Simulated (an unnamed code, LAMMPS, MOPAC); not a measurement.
Diamond: properties by level of theory

Reference values: lattice constant a 3.553 Å (measured, static lattice: zero-point anharmonic expansion removed, our sources range from 3.543 to 3.555; as tabulated in Mejia-Rodriguez and Trickey (2018), arXiv:1807.09216); bulk modulus 455 GPa (measured, 0 K value with the zero-point phonon effect removed; as tabulated in Mejia-Rodriguez and Trickey (2018), arXiv:1807.09216).

```
level (code)                             equilibrium lattice constant a (Å)  bulk modulus (GPa)
---------------------------------------  ----------------------------------  ------------------
LCBOP C.lcbop (LAMMPS)                                                3.565                 439
PM3 semi-empirical Hartree-Fock (MOPAC)                               3.575                 713
LDA (unnamed code)                                                          3.532                 468
PBE-D3(BJ) (unnamed code)                                                     [?]                 442
PBE0-D3(BJ) (unnamed code)                                                  3.532                 [?]
Hartree–Fock (unnamed code)                                                   [?]                 497
```

Problem. Complete the blanks.

Solution. 
- PBE-D3(BJ) (unnamed code), equilibrium lattice constant a (Å): 3.557
- PBE0-D3(BJ) (unnamed code), bulk modulus (GPa): 479
- Hartree–Fock (unnamed code), equilibrium lattice constant a (Å): 3.551

Differences from the reference values (errors of the level alone only where the reference is corrected to a static lattice):

```csv
level,lattice constant a (%),bulk modulus (%)
LCBOP C.lcbop,+0.34,-3.5
PM3 semi-empirical Hartree-Fock (MOPAC),+0.62,+57
LDA,-0.59,+2.9
PBE-D3(BJ),+0.11,-2.9
PBE0-D3(BJ),-0.59,+5.3
Hartree–Fock,-0.06,+9.2
```

Nearest: lattice constant a, Hartree–Fock or PBE-D3(BJ) or LCBOP C.lcbop; bulk modulus, LDA or PBE-D3(BJ) or LCBOP C.lcbop.

Empirical potentials (LCBOP C.lcbop) are fitted to chosen data: where that held the value shown, agreement is built in, and what lay outside the fit can be far off.

Caveats: the method was fitted mainly to molecules (PM3 semi-empirical Hartree-Fock (MOPAC)); the run uses a supercell at the zone centre in place of a k mesh (PM3 semi-empirical Hartree-Fock (MOPAC)). The unnamed code's density-functional and Hartree–Fock values are scalar-relativistic unless marked +SOC, with PAW data made under PBE.

Differences are worked out from the printed values.

The computed numbers hold no vibrational or temperature effects.
